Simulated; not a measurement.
# Al²⁺ in [Ne] 3s1: an all-electron calculation

Aim: the levels, the sizes of the orbitals and the parts of the energy of the aluminium ion Al2+.

Method: Dirac Kohn-Sham, PBE, spin-unpolarised, spherical densities, point nucleus. Code: a radial shooting solver on a logarithmic mesh, Libxc functionals.

## (1) The system

```
element       : aluminium (Z = 13)
charge        : +2
electrons     : 11
configuration : [Ne] 3s1
```

The outer shells:

Al²⁺
```
[Ne] core
3s [↑ ]
```

## (2) The run

Input:

```text
Z 13
configuration [Ne] 3s1
relativity Dirac
functional pbe,pbe
spin unpolarised
j_filling energy
nucleus point
c 137.035999084
```

What does the calculation give?

The runs gave:

| quantity | value |
| --- | --- |
| total energy | -241.76667 hartree |
| exchange-correlation share of it | 7.44 % |
| −T/E | 1.0023 |
| highest occupied level | 3s1/2, -23.747 eV |
| most extended occupied level | 3s1/2, <r> = 2.20 bohr |
| radius at density 0.001 e/bohr³ | 3.38 bohr |
| maxima of the radial density | 2 |
| ionisation energy, NIST | 28.448 (exp.) eV |

**Reading.** The radial density shows 2 maxima for 3 occupied principal shells; where shells overlap, one shows as a shoulder or not at all. −T/E is 1.002: with relativity the kinetic term as defined here no longer equals −E. Minus the highest eigenvalue, 23.747 eV, is 83 % of the tabulated ionisation energy (28.448 eV); the potential of a semilocal functional falls off too fast, so its top eigenvalue is too shallow. Spin polarisation and multiplet splitting are left out.

**Sources of the measured values.**

From NIST: ionisation energy of Al²⁺ 28.4476 eV.

Time and hardware: the run behind this took 0.07 s of wall time on one thread (processor not recorded).
